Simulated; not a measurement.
## MgSiN2 (Pna2₁, No. 33)

Method: r²SCAN+rVV10 (PAW).

Settings: plane-wave cutoff 500 eV, 8×6×8 k mesh (along the axes of the cell as run), Fermi–Dirac smearing 0.05 eV, scalar-relativistic PAW data made under PBE.

Cell: relaxed at this level.

* **equilibrium volume per atom**: 10.55 Å³/atom
* **band gap**: 4.75 eV (on the SCF k mesh)

Measured, for comparison: band gap 5.6 ± 0.2 eV (room temperature, not corrected to a static lattice, soft X-ray absorption and emission; as tabulated in Fang (2021), arXiv:2108.07545). Computed (rounded) less measured: band gap -0.85 eV.

Static lattice: no zero-point or thermal effects.

The program is a quantum-chemistry and plane-wave code.
